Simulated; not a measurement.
# Si2HO (sextet): correlated methods under varied settings

Aim: run Si2HO (sextet) at one geometry under a spread of methods and options, and see what each costs and gives.

The runs use an electronic-structure code, Gaussian basis; the settings change from run to run.

23 further runs of the same task are left out: 10 that didn't finish, 13 set aside as unsound or not needed.

### 1 The system

The geometry is a PBE0/def2-TZVP stationary point (not a proven minimum) of the parent state, kept for this charge and spin.

4 atoms, charge 0, spin multiplicity 6.

Atoms are counted from 1 here; the program's logs count them from 0.

Bond lengths: O1–Si2 1.527 Å, Si2–Si3 2.295 Å, Si3–H4 1.497 Å. Angles: O1–Si2–Si3 130.0°, Si2–Si3–H4 136.1°.

### 2 HF/cc-pVDZ

Contents of in.yaml:

```yaml
crystal:
  periodic: [false, false, false]
  atoms:
    - {symbol: O, position_ang: [0.000000, -0.542035, 1.840415]}
    - {symbol: Si, position_ang: [0.000000, 0.407289, 0.643977]}
    - {symbol: Si, position_ang: [0.000000, -0.052366, -1.604392]}
    - {symbol: H, position_ang: [0.000000, -1.285749, -2.452334]}
basis:
  gaussian: {orbitals: cc-pVDZ}
magnetization: {spin_polarized: true, initial_magnetization: 5}
hamiltonian: {xc: hf, pseudopotentials: {relativity: scalar}}
scf: {lower_state_search: light}
output: {orbitals: {seedname: orbitals}}
```

Run with:

```console
$ dft run in.yaml --threads 1 --pin off --events-out ev --progress --plain --max-ram 2393MiB
```

Standard output:

```text
Functional definition: HF
  name "HF"
  cite "Fock, Z. Phys. 61, 126 (1930) doi:10.1007/BF01340294"
  parent pbe
  exchange = exact_x
  correlation = 0
540 factors; integrals over basis functions are off by at most 1.4e-3 eV
mean field evaluation 1: about -17798.8618 eV, gradient 1.5e1 eV
mean field evaluation 2: about -17798.9333 eV, gradient 1.5e1 eV
mean field evaluation 4: about -17801.7056 eV, gradient 4.0e0 eV
mean field evaluation 8: about -17802.4166 eV, gradient 1.0e0 eV
mean field evaluation 16: about -17802.5642 eV, gradient 9.2e-6 eV
mean field evaluation 32: about -17802.6799 eV, gradient 2.1e-5 eV
mean field evaluation 64: about -17802.5596 eV, gradient 1.9e-1 eV
mean field evaluation 96: about -17802.5638 eV, gradient 8.3e-2 eV
mean field evaluation 128: about -17802.5642 eV, gradient 1.5e-5 eV
mean field -17802.67994633 eV, -654.2364209377 hartree, gradient 2.9e-6 eV, S^2 8.781720; 3 other end points of the search recorded, 0 dependent functions left out
reference -17802.67994633 eV, -654.2364209377 hartree; 21, 16 occupied and 34, 39 virtual orbitals, 540 factors
Total energy: -17802.67994633 eV, -654.2364209377 hartree
Relativity: scalar
```

Wall time 1.5 s (1 thread of Arm Neoverse V2, shared host).

From the report: ⟨S²⟩ of the determinant 8.782 (pure sextet: 8.75).

### 3 MP2 on UHF/cc-pVDZ

Edit in.yaml of step 2 so:

```diff
@@ -10,4 +10,2 @@
 magnetization: {spin_polarized: true, initial_magnetization: 5}
-hamiltonian: {xc: hf, pseudopotentials: {relativity: scalar}}
-scf: {lower_state_search: light}
-output: {orbitals: {seedname: orbitals}}
+correlation: {method: mp2, electrons: valence}
```

Launched as before.

Standard output, shortened:

```text
Functional definition: HF
  name "HF"
  cite "Fock, Z. Phys. 61, 126 (1930) doi:10.1007/BF01340294"
  parent pbe
[...]
540 factors; integrals over basis functions are off by at most 1.4e-3 eV
[...]
mean field -17771.82400826 eV, -653.1024861285 hartree, gradient 1.3e-6 eV, S^2 8.781683; 8 other end points of the search recorded, 0 dependent functions left out
11 core orbitals not correlated: weight in the atoms' cores, before any rotation towards them, 1.000 or more for the frozen orbitals, at most 0.000 for the correlated occupied ones
reference -17771.82400826 eV, -653.1024861285 hartree; 10, 5 occupied and 34, 39 virtual orbitals, 540 factors
second order -6.73705971 eV of doubles, -0.00000000 eV of singles
Total energy: -17778.56106797 eV, -653.3500685065 hartree
```

Run time: 1.9 s. Hardware: 1 thread of Arm Neoverse V2, shared host.

From the report: ⟨S²⟩ of the determinant 8.782 (pure sextet: 8.75).

### 4 MP2 on UHF/6-31G

Edit in.yaml of step 3 so:

```diff
@@ -8,4 +8,4 @@
 basis:
-  gaussian: {orbitals: cc-pVDZ}
+  gaussian: {orbitals: 6-31G, fitting: {mean_field: def2-universal-jkfit}}
 magnetization: {spin_polarized: true, initial_magnetization: 5}
-correlation: {method: mp2, electrons: valence}
+correlation: {method: mp2, electrons: outside_noble_gas}
```

Launched as before.

Standard output:

```text
Functional definition: HF
  name "HF"
  cite "Fock, Z. Phys. 61, 126 (1930) doi:10.1007/BF01340294"
  parent pbe
  exchange = exact_x
  correlation = 0
351 factors; integrals over basis functions are off by at most 8.2e-2 eV
mean field evaluation 1: about -17764.8196 eV, gradient 1.5e1 eV
mean field evaluation 2: about -17766.7869 eV, gradient 1.1e1 eV
mean field evaluation 4: about -17767.8463 eV, gradient 2.0e0 eV
mean field evaluation 8: about -17768.1896 eV, gradient 5.1e-1 eV
mean field evaluation 16: about -17768.3169 eV, gradient 4.9e-1 eV
mean field evaluation 32: about -17768.3231 eV, gradient 2.9e-1 eV
mean field -17768.32494968 eV, -652.9738980975 hartree, gradient 2.1e-6 eV, S^2 8.764978; 9 other end points of the search recorded, 0 dependent functions left out
11 core orbitals not correlated: weight in the atoms' cores, before any rotation towards them, 1.000 or more for the frozen orbitals, at most 0.000 for the correlated occupied ones
reference -17768.32494968 eV, -652.9738980975 hartree; 10, 5 occupied and 16, 21 virtual orbitals, 351 factors
second order -3.60672231 eV of doubles, -0.00000000 eV of singles
Total energy: -17771.93167198 eV, -653.1064426975 hartree
```

Wall time 0.96 s (1 thread of Arm Neoverse V2, shared host).

From the report: ⟨S²⟩ of the determinant 8.765 (pure sextet: 8.75).

### 5 HF/6-31G*

Contents of in.yaml:

```yaml
crystal:
  periodic: [false, false, false]
  atoms:
    - {symbol: O, position_ang: [0.000000, -0.542035, 1.840415]}
    - {symbol: Si, position_ang: [0.000000, 0.407289, 0.643977]}
    - {symbol: Si, position_ang: [0.000000, -0.052366, -1.604392]}
    - {symbol: H, position_ang: [0.000000, -1.285749, -2.452334]}
basis:
  gaussian: {orbitals: "6-31G*", point_charges: [{charge: -1.00, position_ang: [3.825, 0.738, -0.360]}]}
magnetization: {spin_polarized: false, initial_magnetization: 5}
hamiltonian: {xc: hf}
accuracy: high
output: {forces: true, orbitals: {seedname: orbitals}}
```

The command is unchanged.

Standard output, shortened:

```text
Functional definition: HF
  name "HF"
  cite "Fock, Z. Phys. 61, 126 (1930) doi:10.1007/BF01340294"
  parent pbe
[...]
1031 factors; integrals over basis functions are off by at most 6.0e-9 eV
[...]
mean field -17770.92134064 eV, -653.0693137055 hartree, gradient 5.2e-8 eV, S^2 8.750000; 4 other end points of the search recorded, 0 dependent functions left out
[...]
reference -17770.92134064 eV, -653.0693137055 hartree; 21, 16 occupied and 34, 39 virtual orbitals, 1031 factors
Total energy: -17770.92134064 eV, -653.0693137055 hartree
Atom 0 at     0.000000    -0.542035     1.840415 Å, force     0.041606    -5.633812     6.723196 eV/Å
Atom 1 at     0.000000     0.407289     0.643977 Å, force     0.067315     5.808314    -5.919629 eV/Å
Atom 2 at     0.000000    -0.052366    -1.604392 Å, force     0.015956    -0.325083    -1.277561 eV/Å
Atom 3 at     0.000000    -1.285749    -2.452334 Å, force     0.019975     0.184190     0.448509 eV/Å
Dipole moment:     0.293049     0.142376    -0.045306 e Å
```

It took 3.1 s on 1 thread of Arm Neoverse V2, shared host.

### 6 MRCISD+Q(13,9)/STO-3G

Contents of in.yaml:

```yaml
crystal:
  periodic: [false, false, false]
  atoms:
    - {symbol: O, position_ang: [0.000000, -0.542035, 1.840415]}
    - {symbol: Si, position_ang: [0.000000, 0.407289, 0.643977]}
    - {symbol: Si, position_ang: [0.000000, -0.052366, -1.604392]}
    - {symbol: H, position_ang: [0.000000, -1.285749, -2.452334]}
basis:
  gaussian: {orbitals: STO-3G}
magnetization: {spin_polarized: false, initial_magnetization: 5}
correlation: {method: fic_mrcisd_q, electrons: all, active_space: {window: {electrons: 13, orbitals: 9}}}
```

Same command.

Standard output, shortened:

```text
Functional definition: HF
  name "HF"
  cite "Fock, Z. Phys. 61, 126 (1930) doi:10.1007/BF01340294"
  parent pbe
[...]
274 factors; integrals over basis functions are off by at most 1.7e-5 eV
[...]
mean field -17561.23555350 eV, -645.3635031581 hartree, gradient 2.0e-6 eV, S^2 8.750000; 9 other end points of the search recorded, 0 dependent functions left out
reference -17561.23555350 eV, -645.3635031581 hartree; 21, 16 occupied and 3, 8 virtual orbitals, 274 factors
state -17561.25121041 eV, -645.3640785390 hartree
contracted CI cycle   1: correlation 0.00000000 eV, 0.0000000000 hartree, residual 9.54e0 eV
contracted CI cycle   2: correlation -1.71967570 eV, -0.0631969165 hartree, residual 2.88e0 eV
contracted CI cycle   3: correlation -1.83297275 eV, -0.0673605063 hartree, residual 6.79e-1 eV
contracted CI cycle   4: correlation -1.84021797 eV, -0.0676267632 hartree, residual 1.67e-1 eV
contracted CI cycle   5: correlation -1.84085596 eV, -0.0676502089 hartree, residual 5.91e-2 eV
contracted CI cycle   6: correlation -1.84093801 eV, -0.0676532240 hartree, residual 2.37e-2 eV
contracted CI cycle   7: correlation -1.84095072 eV, -0.0676536912 hartree, residual 8.51e-3 eV
contracted CI cycle   8: correlation -1.84095238 eV, -0.0676537521 hartree, residual 3.30e-3 eV
contracted CI cycle   9: correlation -1.84095259 eV, -0.0676537599 hartree, residual 1.17e-3 eV
state -17561.25121041 eV, -645.3640785390 hartree; corrected -17563.20311593 eV, -645.4358097436 hartree
Total energy: -17563.20311593 eV, -645.4358097436 hartree
```

Wall time 2.4 s (1 thread of Arm Neoverse V2, shared host); peak memory 0.33 GiB.

From the report: 60 determinants; active occupations 2.00, 2.00, 2.00, 2.00, 1.00, 1.00, 1.00, 1.00, 1.00.

### 7 MRCISD+Q(5,8)/6-31G

Edit in.yaml of step 6 so:

```diff
@@ -8,4 +8,5 @@
 basis:
-  gaussian: {orbitals: STO-3G}
+  gaussian: {orbitals: 6-31G}
 magnetization: {spin_polarized: false, initial_magnetization: 5}
-correlation: {method: fic_mrcisd_q, electrons: all, active_space: {window: {electrons: 13, orbitals: 9}}}
+hamiltonian: {pseudopotentials: {relativity: scalar}}
+correlation: {method: fic_mrcisd_q, electrons: valence, active_space: {window: {electrons: 5, orbitals: 8}, states: [{multiplicity: 6, weights: [1, 1]}]}}
```

Same command.

Standard output, shortened:

```text
Functional definition: HF
  name "HF"
  cite "Fock, Z. Phys. 61, 126 (1930) doi:10.1007/BF01340294"
  parent pbe
[...]
726 factors; integrals over basis functions are off by at most 4.6e-8 eV
[...]
mean field -17799.19788552 eV, -654.1084575631 hartree, gradient 2.5e-6 eV, S^2 8.750000; 15 other end points of the search recorded, 0 dependent functions left out
reference -17799.19788552 eV, -654.1084575631 hartree; 21, 16 occupied and 16, 21 virtual orbitals, 726 factors
state -17799.05902924 eV, -654.1033546890 hartree
state -17796.12991266 eV, -653.9957116401 hartree
contracted CI cycle   1: correlation 0.00000000 eV, 0.0000000000 hartree, residual 1.72e1 eV
contracted CI cycle   2: correlation -3.92349758 eV, -0.1441858768 hartree, residual 2.92e0 eV
contracted CI cycle   3: correlation -4.09642465 eV, -0.1505408294 hartree, residual 9.58e-1 eV
[...]
contracted CI cycle   8: correlation -4.39500217 eV, -0.1615133509 hartree, residual 7.76e-2 eV
contracted CI cycle   9: correlation -4.39525532 eV, -0.1615226537 hartree, residual 5.99e-2 eV
contracted CI cycle  10: correlation -4.39541858 eV, -0.1615286534 hartree, residual 4.76e-2 eV
contracted CI cycle  11: correlation -4.39549652 eV, -0.1615315179 hartree, residual 2.53e-2 eV
contracted CI cycle  12: correlation -4.39551682 eV, -0.1615322638 hartree, residual 1.30e-2 eV
contracted CI cycle  13: correlation -4.39552236 eV, -0.1615324674 hartree, residual 7.28e-3 eV
contracted CI cycle  14: correlation -4.39552412 eV, -0.1615325321 hartree, residual 3.69e-3 eV
contracted CI cycle  15: correlation -4.39552452 eV, -0.1615325468 hartree, residual 1.61e-3 eV
contracted CI cycle  16: correlation -4.39552460 eV, -0.1615325496 hartree, residual 7.14e-4 eV
state -17796.12991266 eV, -653.9957116401 hartree; corrected -17800.98949443 eV, -654.1742979764 hartree
Total energy: -17802.25166622 eV, -654.2206819339 hartree
Relativity: scalar
```

It took 7.5 s on 1 thread of Arm Neoverse V2, shared host.

From the report: 26 determinants; active occupations (of the averaged states) 1.00, 1.00, 1.00, 0.99, 0.51, 0.49, 0.01, 0.00.

### 8 CCSD/cc-pVDZ

Contents of in.yaml:

```yaml
crystal:
  periodic: [false, false, false]
  atoms:
    - {symbol: O, position_ang: [0.000000, -0.542035, 1.840415]}
    - {symbol: Si, position_ang: [0.000000, 0.407289, 0.643977]}
    - {symbol: Si, position_ang: [0.000000, -0.052366, -1.604392]}
    - {symbol: H, position_ang: [0.000000, -1.285749, -2.452334]}
basis:
  gaussian: {orbitals: cc-pVDZ}
magnetization: {spin_polarized: true, initial_magnetization: 5}
hamiltonian: {xc: {name: PBE0}, pseudopotentials: {relativity: scalar}}
correlation: {method: ccsd, electrons: outside_noble_gas, diis_vectors: 4}
output: {forces: true}
```

Launched as before.

Standard output, shortened:

```text
Functional definition: PBE0
  name "PBE0"
  cite "Adamo & Barone, J. Chem. Phys. 110, 6158 (1999) doi:10.1063/1.478522"
  cite "Perdew, Burke & Ernzerhof, Phys. Rev. Lett. 77, 3865 (1996) doi:10.1103/PhysRevLett.77.3865"
  parent pbe
[...]
540 factors; integrals over basis functions are off by at most 1.4e-3 eV
[...]
mean field -17832.35036453 eV, -655.3267886951 hartree, gradient 9.0e-7 eV, S^2 8.760553; 6 other end points of the search recorded, 0 dependent functions left out
11 core orbitals not correlated: weight in the atoms' cores, before any rotation towards them, 1.000 or more for the frozen orbitals, at most 0.000 for the correlated occupied ones
reference -17802.21492696 eV, -654.2193317911 hartree; 10, 5 occupied and 34, 39 virtual orbitals, 540 factors
second order -7.17033254 eV of doubles, -0.26162306 eV of singles
cycle   1  -7.89200039 eV  change   -4.7e-1 eV  update   7.7e-2
[...]
cycle  24  -8.18880548 eV  change   -9.2e-9 eV  update   3.9e-8
[...]
Total energy: -17810.40373244 eV, -654.5202648419 hartree
Relativity: scalar
Atom 0 at     0.000000    -0.542035     1.840415 Å, force    -0.000000    -6.467518     7.962850 eV/Å
Atom 1 at     0.000000     0.407289     0.643977 Å, force     0.000000     6.738734    -6.687530 eV/Å
Atom 2 at     0.000000    -0.052366    -1.604392 Å, force    -0.000000    -0.266000    -1.397464 eV/Å
Atom 3 at     0.000000    -1.285749    -2.452334 Å, force    -0.000000    -0.005217     0.122143 eV/Å
Dipole moment:     0.000000     0.012430    -0.034231 e Å
```

Run time: 17 s. Hardware: 1 thread of Arm Neoverse V2, shared host.

From the report: ⟨S²⟩ of the determinant 8.761 (pure sextet: 8.75); correlation -8.1888 eV; T1 0.013; largest double amplitude 0.04. The orbitals are Kohn-Sham ones, so correlation energy and T1 don't compare with those on Hartree-Fock orbitals.

### 9 CCSD(T) on ROHF/cc-pVDZ

Contents of in.yaml:

```yaml
crystal:
  periodic: [false, false, false]
  atoms:
    - {symbol: O, position_ang: [0.000000, -0.542035, 1.840415]}
    - {symbol: Si, position_ang: [0.000000, 0.407289, 0.643977]}
    - {symbol: Si, position_ang: [0.000000, -0.052366, -1.604392]}
    - {symbol: H, position_ang: [0.000000, -1.285749, -2.452334]}
basis:
  gaussian: {orbitals: cc-pVDZ, point_charges: [{charge: -0.50, position_ang: [4.127, 0.628, 0.646]}]}
magnetization: {spin_polarized: false, initial_magnetization: 5}
correlation: {method: ccsd_t, electrons: outside_noble_gas}
output: {forces: true}
```

The command is unchanged.

Standard output, shortened:

```text
Functional definition: HF
  name "HF"
  cite "Fock, Z. Phys. 61, 126 (1930) doi:10.1007/BF01340294"
  parent pbe
[...]
540 factors; integrals over basis functions are off by at most 1.4e-3 eV
[...]
mean field -17771.58131398 eV, -653.0935672783 hartree, gradient 2.9e-6 eV, S^2 8.750000; 14 other end points of the search recorded, 0 dependent functions left out
[...]
determinant -17771.58131398 eV, -653.0935672783 hartree, with singles and doubles -17779.66299537 eV, -653.3905635914 hartree
determinant -17771.45431772 eV, -653.0889002520 hartree, with singles and doubles -17779.50224947 eV, -653.3846562886 hartree
determinant -17769.76257258 eV, -653.0267297645 hartree, with singles and doubles -17778.19331229 eV, -653.3365537345 hartree
determinant -17769.22460651 eV, -653.0069598762 hartree, with singles and doubles -17777.64145249 eV, -653.3162732608 hartree
[...]
11 core orbitals not correlated: weight in the atoms' cores, before any rotation towards them, 1.000 or more for the frozen orbitals, at most 0.000 for the correlated occupied ones
reference -17771.58131398 eV, -653.0935672783 hartree; 10, 5 occupied and 34, 39 virtual orbitals, 540 factors
second order -6.85341828 eV of doubles, -0.16799669 eV of singles
cycle   1  -8.08301268 eV  change   -5.3e-6 eV  update   6.5e-6
[...]
cycle  13  -8.08301353 eV  change   -1.5e-8 eV  update   5.3e-8
perturbative correction -0.19466899 eV, -0.0071539534 hartree
[...]
Total energy: -17779.85899650 eV, -653.3977665000 hartree
Atom 0 at     0.000000    -0.542035     1.840415 Å, force     0.057606    -6.585305     8.103966 eV/Å
Atom 1 at     0.000000     0.407289     0.643977 Å, force    -0.051556     6.887869    -6.824680 eV/Å
Atom 2 at     0.000000    -0.052366    -1.604392 Å, force     0.032250    -0.230112    -1.351259 eV/Å
Atom 3 at     0.000000    -1.285749    -2.452334 Å, force    -0.012428    -0.059324     0.063531 eV/Å
Dipole moment:     0.127106     0.034873     0.038324 e Å
```

It took 26 s on 1 thread of Arm Neoverse V2, shared host.

From the report: correlation -8.2777 eV; T1 0.027; largest double amplitude 0.03.

### 10 BCCD on ROHF/6-31G

Edit in.yaml of step 9 so:

```diff
@@ -8,5 +8,4 @@
 basis:
-  gaussian: {orbitals: cc-pVDZ, point_charges: [{charge: -0.50, position_ang: [4.127, 0.628, 0.646]}]}
+  gaussian: {orbitals: 6-31G}
 magnetization: {spin_polarized: false, initial_magnetization: 5}
-correlation: {method: ccsd_t, electrons: outside_noble_gas}
-output: {forces: true}
+correlation: {method: bccd, electrons: outside_noble_gas}
```

Same command.

Standard output, shortened:

```text
Functional definition: HF
  name "HF"
  cite "Fock, Z. Phys. 61, 126 (1930) doi:10.1007/BF01340294"
  parent pbe
[...]
388 factors; integrals over basis functions are off by at most 2.0e-4 eV
[...]
mean field -17768.20362794 eV, -652.9694396058 hartree, gradient 2.4e-6 eV, S^2 8.750000; 17 other end points of the search recorded, 0 dependent functions left out
[...]
determinant -17768.20362794 eV, -652.9694396058 hartree, with singles and doubles -17772.60289814 eV, -653.1311098038 hartree
determinant -17768.09943798 eV, -652.9656106956 hartree, with singles and doubles -17772.48806017 eV, -653.1268895860 hartree
determinant -17766.62300845 eV, -652.9113529108 hartree, with singles and doubles -17771.29275271 eV, -653.0829628474 hartree
determinant -17765.04405003 eV, -652.8533272593 hartree, with singles and doubles -17769.82716020 eV, -653.0291033158 hartree
determinant -17764.85322771 eV, -652.8463146682 hartree, with singles and doubles -17769.79535757 eV, -653.0279345909 hartree
determinant -17768.20362794 eV, -652.9694396058 hartree, with singles and doubles -17772.60464058 eV, -653.1311738371 hartree
determinant -17768.09943798 eV, -652.9656106956 hartree, with singles and doubles -17772.49256860 eV, -653.1270552678 hartree
11 core orbitals not correlated: weight in the atoms' cores, before any rotation towards them, 1.000 or more for the frozen orbitals, at most 0.000 for the correlated occupied ones
reference -17768.20362794 eV, -652.9694396058 hartree; 10, 5 occupied and 16, 21 virtual orbitals, 388 factors
second order -3.64352657 eV of doubles, -0.07002665 eV of singles
cycle   1  -4.39375151 eV  change    7.3e-3 eV  update   8.6e-3
[...]
cycle   8  -4.38983756 eV  change   -3.6e-6 eV  update   1.8e-5
Total energy: -17772.59346550 eV, -653.1307631606 hartree
```

It took 7 s on 1 thread of Arm Neoverse V2, shared host.

From the report: correlation -4.3898 eV; largest double amplitude 0.04.

### 11 The runs in one table

Where basis and cores are those of an earlier UCCSDT(Q)/cc-pVDZ run (-17779.8873 eV), and the state is the same kind, the miss against it is given.

| level | correlated | functions | energy (eV) | from UCCSDT(Q) (meV) | time |
| --- | --- | --- | --- | --- | --- |
| HF/cc-pVDZ (relativity set) |  | 55 | -17802.6799 |  | 1.5 s |
| MP2 on UHF/cc-pVDZ | valence | 55 | -17778.5611 | 1326.2 | 1.9 s |
| MP2 on UHF/6-31G | outside noble gas | 37 | -17771.9317 |  | 0.96 s |
| HF/6-31G* (beside a point charge) |  | 55 | -17770.9213 |  | 3.1 s |
| MRCISD+Q(13,9)/STO-3G | all | 24 | -17563.2031 |  | 2.4 s |
| MRCISD+Q(5,8)/6-31G (mean of several states, relativity set) | valence | 37 | -17802.2517 |  | 7.5 s |
| CCSD/cc-pVDZ (on PBE0 orbitals, relativity set) | outside noble gas | 55 | -17810.4037 |  | 17 s |
| CCSD(T) on ROHF/cc-pVDZ (beside a point charge) | outside noble gas | 55 | -17779.8590 |  | 26 s |
| BCCD on ROHF/6-31G | outside noble gas | 37 | -17772.5935 |  | 7 s |

### 12 Outcome

| quantity | value |
| --- | --- |
| runs | 9 |
| quickest | MP2 on UHF/6-31G, 0.96 s |
| slowest | CCSD(T) on ROHF/cc-pVDZ (beside a point charge), 26 s |

Total energies in different bases, with other cores or another treatment of relativity can't be set against each other. CCSD(T) on ROHF/cc-pVDZ (beside a point charge) took 27 times as long as MP2 on UHF/6-31G; the jobs differ in more than the method.
